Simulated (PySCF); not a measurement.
# Ethene, 1,2-difluoro-, (Z)- (C2H2F2): NMR shifts, electronic excitations and K edges in gas and solvents, part 1 of 2

Aim: compute the NMR shifts, electronic excitations and K edges of Ethene, 1,2-difluoro-, (Z)- (C2H2F2) (`F/C=C\F`), and see what a dielectric continuum does where one was used.

Computed with PySCF 2.14.0, with density-fitted response routines of our own, on a single molecule, in the gas phase or a continuum. Atoms count from 0, in the outputs and in this text.

**Experimental background.**

G. Saielli, R. Bini, A. Bagno, Computational 19F NMR. 2. Organic compounds, RSC Adv. 2014, ESI (exp. from Berger-Braun-Kalinowski 1994 and Everett 1995) reports: ¹⁹F shift of F0, F3 against CFCl3 (phase not stated) -165 ppm.

NIST CCCBDB Release 22 (SRD 101), experimental dipoles reports, for the gas: dipole moment 2.42 D.

How close the calculation comes is told below.

## 1. Starting geometry

6 atoms, charge 0, multiplicity 1; geometry from: GFN2-xTB.

Bonds of the start (Å): F0–C1 1.33, C1–C2 1.32, C2–F3 1.33, C1–H4 1.08, C2–H5 1.08.

## 2. Relaxing the molecule at PBE0-D3(BJ)/def2-SVP

The job: settings as JSON, then the geometry in Å.

```
{"job": {"xc": "PBE0", "basis": "def2-SVP", "d3": "d3bj", "grid": 1, "kind": "geom"}, "charge": 0, "multiplicity": 1}
F     -1.384483     1.050685     0.165048
C     -0.646943    -0.061373     0.135506
C      0.649153    -0.074612    -0.119832
F      1.365310     1.021884    -0.377527
H     -1.215087    -0.954748     0.342315
H      1.235171    -0.979845    -0.140787
```

Standard output:

```text
step   0  E = -276.55725875  max force = 0.014258
step   1  E = -276.55786557  max force = 0.002290
step   2  E = -276.55786248  max force = 0.001122
step   3  E = -276.55789578  max force = 0.000840
step   4  E = -276.55789683  max force = 0.000827
step   5  E = -276.55790037  max force = 0.000717
step   6  E = -276.55790244  max force = 0.000483
step   7  E = -276.55790397  max force = 0.000059
optimisation converged
```

It took 8.2 s on 1 thread, shared host.

Along the way:

| step | energy from step 0 (eV) | largest force component (eV/Å) |
| --- | --- | --- |
| 0 | 0.0000 | 0.7332 |
| 1 | -0.0165 | 0.1178 |
| 2 | -0.0164 | 0.0577 |
| 3 | -0.0173 | 0.0432 |
| 4 | -0.0174 | 0.0425 |
| 5 | -0.0175 | 0.0369 |
| 6 | -0.0175 | 0.0248 |
| 7 | -0.0176 | 0.0030 |

Close pairs (by a distance rule), those that changed most:

| bond | before (Å) | after (Å) | change (Å) |
| --- | --- | --- | --- |
| C2–H5 | 1.079 | 1.092 | +0.014 |
| C1–H4 | 1.079 | 1.092 | +0.014 |
| C2–F3 | 1.335 | 1.325 | -0.010 |
| F0–C1 | 1.335 | 1.325 | -0.009 |
| C1–C2 | 1.321 | 1.330 | +0.009 |

The final coordinates are the input of the step that follows.

| at the end point | value |
| --- | --- |
| point group (found at 0.08 Å tolerance) | C2v |
| rotational constants (GHz, main isotopes) | 21.819, 5.810, 4.588 |
| dipole moment (D) | 2.21 |

## 3. Shielding tensors: PBE0/pcSseg-1 in chloroform

The job: settings as JSON, then the geometry in Å.

```
{"job": {"kind": "nmr", "xc": "PBE0", "basis": "pcSseg-1", "solvent": "chloroform", "pop": true}, "charge": 0, "multiplicity": 1}
F     -1.475763     1.025878     0.242908
C     -0.775257    -0.098342     0.202085
C      0.538254    -0.129731    -0.001814
F      1.267623     0.960926    -0.183866
H     -1.357297    -1.010942     0.349102
H      1.096335    -1.068459    -0.030738
```

Level: GIAO PBE0/pcSseg-1 NMR shielding, non-relativistic, IEF-PCM chloroform.

Standard output:

```text
coarse grid: 5584 points
cycle   1  E = -276.6739092336  dE =  5.070e-01  |g| = 4.988e-01  |ddm| = 2.078e+00
cycle   2  E = -276.6433545530  dE =  3.055e-02  |g| = 6.861e-01  |ddm| = 6.387e-01
cycle   3  E = -276.7107210784  dE = -6.737e-02  |g| = 5.251e-02  |ddm| = 4.162e-01
cycle   4  E = -276.7111942525  dE = -4.732e-04  |g| = 7.146e-03  |ddm| = 3.103e-02
cycle   5  E = -276.7112054790  dE = -1.123e-05  |g| = 2.727e-03  |ddm| = 7.419e-03
cycle   6  E = -276.7112071188  dE = -1.640e-06  |g| = 1.850e-04  |ddm| = 1.963e-03
final grid: 56368 points
cycle   7  E = -276.7479221736  dE = -2.184e-05  |g| = 5.058e-03  |ddm| = 1.329e-02
cycle   8  E = -276.7479187360  dE =  3.438e-06  |g| = 7.101e-03  |ddm| = 6.991e-03
cycle   9  E = -276.7479274038  dE = -8.668e-06  |g| = 6.631e-04  |ddm| = 3.862e-03
cycle  10  E = -276.7479274819  dE = -7.813e-08  |g| = 7.820e-05  |ddm| = 5.086e-04
cycle  11  E = -276.7479274829  dE = -9.335e-10  |g| = 9.223e-06  |ddm| = 4.490e-05
converged SCF energy = -276.7479274829

GIAO shielding tensors (ppm)
atom      isotropic    diamagn.    paramagn.     s11        s22        s33       span
  0 F      342.780     470.936    -128.156    257.152    293.873    477.316    220.163
  1 C       40.155     250.261    -210.106    -42.589     75.189     87.864    130.452
  2 C       40.178     250.240    -210.062    -42.653     75.282     87.906    130.559
  3 F      342.646     471.263    -128.618    256.901    293.570    477.468    220.567
  4 H       24.786      28.497      -3.711     22.943     24.388     27.026      4.083
  5 H       24.776      28.637      -3.862     22.933     24.374     27.019      4.086
```

Wall time 3.4 s (1 thread, shared host).

The references, computed at this level on geometries of the same kind, shield at (ppm): ¹H TMS 31.25, ¹³C TMS 185.2, ¹⁹F CFCl3 179.6. Their shielding less the atom's gives the shift. The references are single molecules in the same continuum, so shifts against H2O, NH3, PH3, H3PO4 or CFCl3 are not on the usual liquid scales and can be off by tens of ppm. Atoms listed in one row are averaged.

| atoms | environment | σ (ppm) | δ (ppm) | measured |
| --- | --- | --- | --- | --- |
| C1, C2 | alkene CH | 40.2 | 145.0 | – |
| H4, H5 | hydrogen on an alkene CH | 24.78 | 6.47 | – |
| F0, F3 | vinylic fluorine | 342.7 | -163.1 | -165.0 |

Measured data from: G. Saielli, R. Bini, A. Bagno, Computational 19F NMR. 2. Organic compounds, RSC Adv. 2014, ESI (exp. from Berger-Braun-Kalinowski 1994 and Everett 1995), against CFCl3.

Charges from the same density, by scheme (e):

| atoms | Mulliken | IAO | Hirshfeld | ESP fit |
| --- | --- | --- | --- | --- |
| F0, F3 | -0.27 | -0.26 | -0.09 | -0.11 |
| C1, C2 | 0.13 | 0.09 | 0.01 | -0.07 |

Mayer bond orders: F0–C1 0.96, C1–C2 1.83, C2–F3 0.96.

## 4. Shielding tensors: PBE0/pcSseg-1 in dimethylsulfoxide

The job: settings as JSON, then the geometry in Å.

```
{"job": {"kind": "nmr", "xc": "PBE0", "basis": "pcSseg-1", "solvent": "dimethylsulfoxide", "pop": false}, "charge": 0, "multiplicity": 1}
F     -1.475763     1.025878     0.242908
C     -0.775257    -0.098342     0.202085
C      0.538254    -0.129731    -0.001814
F      1.267623     0.960926    -0.183866
H     -1.357297    -1.010942     0.349102
H      1.096335    -1.068459    -0.030738
```

With the program's defaults for keys left out, this is: GIAO PBE0/pcSseg-1 NMR shielding, non-relativistic, IEF-PCM dimethylsulfoxide.

Standard output:

```text
coarse grid: 5584 points
cycle   1  E = -276.6763471961  dE =  5.046e-01  |g| = 4.950e-01  |ddm| = 2.078e+00
cycle   2  E = -276.6481261974  dE =  2.822e-02  |g| = 6.711e-01  |ddm| = 6.062e-01
cycle   3  E = -276.7121826872  dE = -6.406e-02  |g| = 5.198e-02  |ddm| = 3.965e-01
cycle   4  E = -276.7126451147  dE = -4.624e-04  |g| = 6.703e-03  |ddm| = 3.026e-02
cycle   5  E = -276.7126549855  dE = -9.871e-06  |g| = 2.574e-03  |ddm| = 6.938e-03
final grid: 56368 points
cycle   6  E = -276.7493651789  dE = -2.179e-05  |g| = 3.461e-03  |ddm| = 1.233e-02
cycle   7  E = -276.7493632998  dE =  1.879e-06  |g| = 5.037e-03  |ddm| = 4.681e-03
cycle   8  E = -276.7493672188  dE = -3.919e-06  |g| = 1.952e-04  |ddm| = 2.607e-03
cycle   9  E = -276.7493672251  dE = -6.319e-09  |g| = 8.293e-05  |ddm| = 2.035e-04
cycle  10  E = -276.7493672266  dE = -1.492e-09  |g| = 1.135e-05  |ddm| = 6.296e-05
cycle  11  E = -276.7493672266  dE = -1.609e-11  |g| = 5.666e-06  |ddm| = 9.582e-06
converged SCF energy = -276.7493672266

GIAO shielding tensors (ppm)
atom      isotropic    diamagn.    paramagn.     s11        s22        s33       span
  0 F      345.156     471.169    -126.013    259.691    296.110    479.667    219.976
  1 C       39.966     250.325    -210.359    -42.373     74.579     87.693    130.066
  2 C       39.988     250.311    -210.323    -42.440     74.666     87.738    130.178
  3 F      345.010     471.492    -126.482    259.424    295.795    479.812    220.387
  4 H       24.672      28.351      -3.679     22.803     24.281     26.932      4.129
  5 H       24.661      28.488      -3.827     22.793     24.267     26.924      4.131
```

It took 2.5 s on 1 thread, shared host.

This run: δ C1 145.5, F0 -164.5, H4 6.57 ppm (means over like atoms).

## 5. Shielding tensors: PBE0/pcSseg-1 in methanol

The job: settings as JSON, then the geometry in Å.

```
{"job": {"kind": "nmr", "xc": "PBE0", "basis": "pcSseg-1", "solvent": "methanol", "pop": false}, "charge": 0, "multiplicity": 1}
F     -1.475763     1.025878     0.242908
C     -0.775257    -0.098342     0.202085
C      0.538254    -0.129731    -0.001814
F      1.267623     0.960926    -0.183866
H     -1.357297    -1.010942     0.349102
H      1.096335    -1.068459    -0.030738
```

With the program's defaults for keys left out, this is: GIAO PBE0/pcSseg-1 NMR shielding, non-relativistic, IEF-PCM methanol.

Standard output:

```text
coarse grid: 5584 points
cycle   1  E = -276.6762193134  dE =  5.048e-01  |g| = 4.952e-01  |ddm| = 2.078e+00
cycle   2  E = -276.6478813095  dE =  2.834e-02  |g| = 6.718e-01  |ddm| = 6.078e-01
cycle   3  E = -276.7121031019  dE = -6.422e-02  |g| = 5.200e-02  |ddm| = 3.974e-01
cycle   4  E = -276.7125660064  dE = -4.629e-04  |g| = 6.727e-03  |ddm| = 3.030e-02
cycle   5  E = -276.7125759464  dE = -9.940e-06  |g| = 2.582e-03  |ddm| = 6.962e-03
final grid: 56368 points
cycle   6  E = -276.7492866768  dE = -2.180e-05  |g| = 3.458e-03  |ddm| = 1.233e-02
cycle   7  E = -276.7492847978  dE =  1.879e-06  |g| = 5.034e-03  |ddm| = 4.678e-03
cycle   8  E = -276.7492887119  dE = -3.914e-06  |g| = 1.945e-04  |ddm| = 2.608e-03
cycle   9  E = -276.7492887181  dE = -6.256e-09  |g| = 8.276e-05  |ddm| = 2.029e-04
cycle  10  E = -276.7492887196  dE = -1.486e-09  |g| = 1.146e-05  |ddm| = 6.296e-05
cycle  11  E = -276.7492887196  dE = -1.944e-11  |g| = 5.765e-06  |ddm| = 9.722e-06
converged SCF energy = -276.7492887196

GIAO shielding tensors (ppm)
atom      isotropic    diamagn.    paramagn.     s11        s22        s33       span
  0 F      345.029     471.157    -126.128    259.555    295.992    479.540    219.986
  1 C       39.976     250.322    -210.345    -42.385     74.612     87.703    130.088
  2 C       39.998     250.307    -210.308    -42.452     74.700     87.748    130.200
  3 F      344.884     471.480    -126.596    259.289    295.677    479.685    220.396
  4 H       24.678      28.359      -3.681     22.811     24.287     26.937      4.126
  5 H       24.668      28.497      -3.829     22.801     24.272     26.929      4.128
```

Wall time 2.5 s (1 thread, shared host).

This run: δ C1 145.5, F0 -164.5, H4 6.57 ppm (means over like atoms).

## 6. Shielding tensors: WP04/pcSseg-1 in chloroform

The job: settings as JSON, then the geometry in Å.

```
{"job": {"kind": "nmr", "xc": "WP04", "basis": "pcSseg-1", "solvent": "chloroform", "pop": false}, "charge": 0, "multiplicity": 1}
F     -1.475763     1.025878     0.242908
C     -0.775257    -0.098342     0.202085
C      0.538254    -0.129731    -0.001814
F      1.267623     0.960926    -0.183866
H     -1.357297    -1.010942     0.349102
H      1.096335    -1.068459    -0.030738
```

Method: GIAO WP04/pcSseg-1 NMR shielding, non-relativistic, IEF-PCM chloroform.

Standard output:

```text
coarse grid: 5584 points
cycle   1  E = -282.1233946808  dE =  4.948e-01  |g| = 8.799e-01  |ddm| = 2.127e+00
cycle   2  E = -281.9570181160  dE =  1.664e-01  |g| = 1.379e+00  |ddm| = 1.230e+00
cycle   3  E = -282.2244729280  dE = -2.675e-01  |g| = 1.248e-01  |ddm| = 8.651e-01
cycle   4  E = -282.2277752363  dE = -3.302e-03  |g| = 2.416e-02  |ddm| = 9.179e-02
cycle   5  E = -282.2279141584  dE = -1.389e-04  |g| = 4.324e-03  |ddm| = 1.930e-02
cycle   6  E = -282.2279173340  dE = -3.176e-06  |g| = 4.058e-04  |ddm| = 2.457e-03
final grid: 56368 points
cycle   7  E = -282.2781545650  dE = -3.237e-05  |g| = 6.643e-03  |ddm| = 1.620e-02
cycle   8  E = -282.2781431888  dE =  1.138e-05  |g| = 1.092e-02  |ddm| = 8.919e-03
cycle   9  E = -282.2781624235  dE = -1.923e-05  |g| = 6.405e-04  |ddm| = 5.524e-03
cycle  10  E = -282.2781625066  dE = -8.312e-08  |g| = 9.034e-05  |ddm| = 5.256e-04
cycle  11  E = -282.2781625081  dE = -1.507e-09  |g| = 2.257e-05  |ddm| = 6.114e-05
cycle  12  E = -282.2781625081  dE = -1.830e-11  |g| = 1.902e-05  |ddm| = 2.720e-05
converged SCF energy = -282.2781625081

GIAO shielding tensors (ppm)
atom      isotropic    diamagn.    paramagn.     s11        s22        s33       span
  0 F      336.295     474.092    -137.797    255.542    298.859    454.483    198.942
  1 C       26.633     251.058    -224.425    -56.336     59.638     76.598    132.934
  2 C       26.679     251.066    -224.388    -56.384     59.761     76.659    133.044
  3 F      336.198     474.407    -138.208    255.356    298.545    454.694    199.338
  4 H       25.189      28.894      -3.706     23.401     24.523     27.641      4.240
  5 H       25.179      29.069      -3.890     23.392     24.510     27.634      4.242
```

Wall time 2.7 s (1 thread, shared host).

Key values: δ C1 146.5, F0 -156.3, H4 6.36 ppm (means over like atoms).

## 7. Shielding tensors: wB97X-D/pcSseg-1 in chloroform

The job: settings as JSON, then the geometry in Å.

```
{"job": {"kind": "nmr", "xc": "wB97X-D", "basis": "pcSseg-1", "solvent": "chloroform", "pop": false}, "charge": 0, "multiplicity": 1}
F     -1.475763     1.025878     0.242908
C     -0.775257    -0.098342     0.202085
C      0.538254    -0.129731    -0.001814
F      1.267623     0.960926    -0.183866
H     -1.357297    -1.010942     0.349102
H      1.096335    -1.068459    -0.030738
```

Method: GIAO wB97X-D/pcSseg-1 NMR shielding, non-relativistic, IEF-PCM chloroform.

Standard output:

```text
coarse grid: 5584 points
cycle   1  E = -276.8516193819  dE =  5.477e-01  |g| = 5.854e-01  |ddm| = 2.046e+00
cycle   2  E = -276.8478349549  dE =  3.784e-03  |g| = 6.610e-01  |ddm| = 6.005e-01
cycle   3  E = -276.9092452082  dE = -6.141e-02  |g| = 4.205e-02  |ddm| = 3.333e-01
cycle   4  E = -276.9095409170  dE = -2.957e-04  |g| = 8.041e-03  |ddm| = 2.655e-02
cycle   5  E = -276.9095601505  dE = -1.923e-05  |g| = 2.245e-03  |ddm| = 1.265e-02
cycle   6  E = -276.9095615732  dE = -1.423e-06  |g| = 4.250e-04  |ddm| = 2.542e-03
final grid: 56368 points
cycle   7  E = -276.9472563315  dE = -7.251e-05  |g| = 6.792e-03  |ddm| = 2.434e-02
cycle   8  E = -276.9472551545  dE =  1.177e-06  |g| = 7.567e-03  |ddm| = 7.439e-03
cycle   9  E = -276.9472626037  dE = -7.449e-06  |g| = 2.660e-04  |ddm| = 3.422e-03
cycle  10  E = -276.9472626220  dE = -1.829e-08  |g| = 1.212e-04  |ddm| = 4.445e-04
cycle  11  E = -276.9472626253  dE = -3.266e-09  |g| = 1.137e-05  |ddm| = 9.847e-05
cycle  12  E = -276.9472626254  dE = -8.293e-11  |g| = 6.464e-06  |ddm| = 3.616e-05
converged SCF energy = -276.9472626254

GIAO shielding tensors (ppm)
atom      isotropic    diamagn.    paramagn.     s11        s22        s33       span
  0 F      349.031     471.256    -122.225    267.228    301.470    478.394    211.166
  1 C       39.564     250.310    -210.747    -44.889     75.460     88.120    133.009
  2 C       39.586     250.288    -210.702    -44.958     75.550     88.165    133.122
  3 F      348.873     471.581    -122.708    266.948    301.140    478.532    211.584
  4 H       24.888      28.598      -3.710     23.040     24.554     27.070      4.030
  5 H       24.878      28.741      -3.863     23.030     24.539     27.064      4.034
```

It took 3.5 s on 1 thread, shared host.

This run: δ C1 145.7, F0 -159.5, H4 6.48 ppm (means over like atoms).

## 8. TDDFT and polarisability: wB97X-D/def2-SVPD

The job: settings as JSON, then the geometry in Å.

```
{"job": {"kind": "uv", "xc": "wB97X-D", "basis": "def2-SVPD", "dynamic": true, "nstates": 6, "ntriplets": 0}, "charge": 0, "multiplicity": 1}
F     -1.475763     1.025878     0.242908
C     -0.775257    -0.098342     0.202085
C      0.538254    -0.129731    -0.001814
F      1.267623     0.960926    -0.183866
H     -1.357297    -1.010942     0.349102
H      1.096335    -1.068459    -0.030738
```

With the program's defaults for keys left out, this is: TDDFT wB97X-D/def2-SVPD, vertical, gas phase, core orbitals frozen in the response.

Standard output:

```text
coarse grid: 5584 points
cycle   1  E = -276.6843215185  dE =  5.246e-01  |g| = 5.417e-01  |ddm| = 2.755e+00
cycle   2  E = -276.6796876580  dE =  4.634e-03  |g| = 6.158e-01  |ddm| = 8.837e-01
cycle   3  E = -276.7390963440  dE = -5.941e-02  |g| = 5.052e-02  |ddm| = 4.478e-01
cycle   4  E = -276.7395101603  dE = -4.138e-04  |g| = 8.384e-03  |ddm| = 5.231e-02
cycle   5  E = -276.7395326691  dE = -2.251e-05  |g| = 2.556e-03  |ddm| = 2.263e-02
cycle   6  E = -276.7395345383  dE = -1.869e-06  |g| = 4.049e-04  |ddm| = 4.407e-03
final grid: 56368 points
cycle   7  E = -276.7766918858  dE = -7.292e-05  |g| = 7.361e-03  |ddm| = 1.160e-01
cycle   8  E = -276.7766899601  dE =  1.926e-06  |g| = 8.827e-03  |ddm| = 1.604e-02
cycle   9  E = -276.7767015076  dE = -1.155e-05  |g| = 3.145e-04  |ddm| = 5.332e-03
cycle  10  E = -276.7767015447  dE = -3.710e-08  |g| = 1.724e-04  |ddm| = 1.492e-03
cycle  11  E = -276.7767015521  dE = -7.380e-09  |g| = 1.640e-05  |ddm| = 2.818e-04
cycle  12  E = -276.7767015523  dE = -2.129e-10  |g| = 6.310e-06  |ddm| = 7.828e-05
converged SCF energy = -276.7767015523

Static polarisability (au): isotropic 27.795, principal 20.994 26.561 35.830

Singlet excitations
state   eV       nm        f      main configurations
  1   6.8724    180.4   0.02886   H->L+1 0.88
  2   7.8467    158.0   0.36119   H->L 0.96
  3   8.0672    153.7   0.00675   H->L+3 0.88
  4   8.6523    143.3   0.00000   H->L+2 0.97
  5   9.1861    135.0   0.00000   H-1->L 0.98
  6   9.4794    130.8   0.03567   H->L+5 0.80, H->L+7 0.10
```

It took 6.4 s on 1 thread, shared host.

The orbitals next to the gap, with their largest atomic shares:

| orbital | eV | atoms |
| --- | --- | --- |
| HOMO−3 | -15.27 | F0 44 %, F3 44 %, C1 6 % |
| HOMO−2 | -13.83 | F3 34 %, F0 34 %, C2 10 % |
| HOMO−1 | -12.90 | F0 28 %, F3 28 %, C1 15 % |
| HOMO | -9.58 | C1 33 %, C2 33 %, F3 15 % |
| LUMO | 2.13 | C2 35 %, C1 35 %, F3 9 % |
| LUMO+1 | 2.20 | C2 33 %, C1 33 %, H5 9 % |
| LUMO+2 | 3.25 | H5 18 %, H4 17 %, F0 17 % |

With each of the 6 states as a Gaussian band of 0.4 eV half-width at 1/e, the curve within the window shown has maxima at 179 nm (ε 1,200), 158 nm (ε 15,000), 131 nm (ε 1,400) L/(mol cm). Beyond the last state computed it falls off for lack of states. The curve at chosen wavelengths:

(nm, ε (L/mol/cm)): (127, 823), (130, 1396), (133, 1274), (135, 884), (138, 346), (141, 140), (144, 392), (147, 1652), (149, 3505), (152, 7908), (155, 12640), (158, 14824), (161, 13181), (163, 10619), (166, 6425), (169, 3348), (172, 1790), (175, 1284), (177, 1223), (180, 1216), (183, 1124), (186, 916), (189, 654), (191, 489), (194, 287), (197, 151)

Ground-state properties from the same run:

| property | computed | measured |
| --- | --- | --- |
| dipole moment (D) | 2.28 | 2.42 |
| polarisability (Å³) | 4.12 | – |
| HOMO–LUMO gap (eV) | 11.71 | – |
| −ε(HOMO) (eV) | 9.58 | – |
| C6 with itself (au) | 361 | – |

Measured: gas; NIST CCCBDB Release 22 (SRD 101), experimental dipoles.

## 9. Excited states and response: wB97X-D/def2-SVPD in chloroform

The job: settings as JSON, then the geometry in Å.

```
{"job": {"kind": "uv", "xc": "wB97X-D", "basis": "def2-SVPD", "solvent": "chloroform", "nstates": 6, "ntriplets": 0}, "charge": 0, "multiplicity": 1}
F     -1.475763     1.025878     0.242908
C     -0.775257    -0.098342     0.202085
C      0.538254    -0.129731    -0.001814
F      1.267623     0.960926    -0.183866
H     -1.357297    -1.010942     0.349102
H      1.096335    -1.068459    -0.030738
```

With the program's defaults for keys left out, this is: TDDFT wB97X-D/def2-SVPD, vertical, IEF-PCM chloroform (non-equilibrium linear response), core orbitals frozen in the response.

Standard output:

```text
coarse grid: 5584 points
cycle   1  E = -276.6914151091  dE =  5.176e-01  |g| = 5.281e-01  |ddm| = 2.756e+00
cycle   2  E = -276.6907013137  dE =  7.138e-04  |g| = 5.787e-01  |ddm| = 8.486e-01
cycle   3  E = -276.7426478657  dE = -5.195e-02  |g| = 4.905e-02  |ddm| = 4.110e-01
cycle   4  E = -276.7430507267  dE = -4.029e-04  |g| = 8.700e-03  |ddm| = 5.342e-02
cycle   5  E = -276.7430748566  dE = -2.413e-05  |g| = 2.424e-03  |ddm| = 2.003e-02
cycle   6  E = -276.7430766559  dE = -1.799e-06  |g| = 3.880e-04  |ddm| = 4.631e-03
final grid: 56368 points
cycle   7  E = -276.7802430024  dE = -7.229e-05  |g| = 7.380e-03  |ddm| = 1.196e-01
cycle   8  E = -276.7802414723  dE =  1.530e-06  |g| = 8.722e-03  |ddm| = 1.635e-02
cycle   9  E = -276.7802526855  dE = -1.121e-05  |g| = 3.125e-04  |ddm| = 5.228e-03
cycle  10  E = -276.7802527277  dE = -4.214e-08  |g| = 1.583e-04  |ddm| = 1.548e-03
cycle  11  E = -276.7802527344  dE = -6.724e-09  |g| = 1.817e-05  |ddm| = 2.931e-04
cycle  12  E = -276.7802527347  dE = -3.174e-10  |g| = 6.620e-06  |ddm| = 1.214e-04
converged SCF energy = -276.7802527347

Static polarisability (au): isotropic 32.497, principal 24.596 30.436 42.458

Singlet excitations
state   eV       nm        f      main configurations
  1   6.8278    181.6   0.03531   H->L+1 0.89
  2   7.7072    160.9   0.42290   H->L 0.96
  3   8.2898    149.6   0.01417   H->L+3 0.87
  4   8.7326    142.0   0.00000   H->L+2 0.97
  5   9.2345    134.3   0.00000   H-1->L 0.97
  6   9.4763    130.8   0.02909   H->L+5 0.72, H->L+7 0.13
```

Wall time 4.7 s (1 thread, shared host).

This run: HOMO -9.47 eV, LUMO 2.30 eV; lowest singlet 6.83 eV.

(Continued in part 2 of 2.)
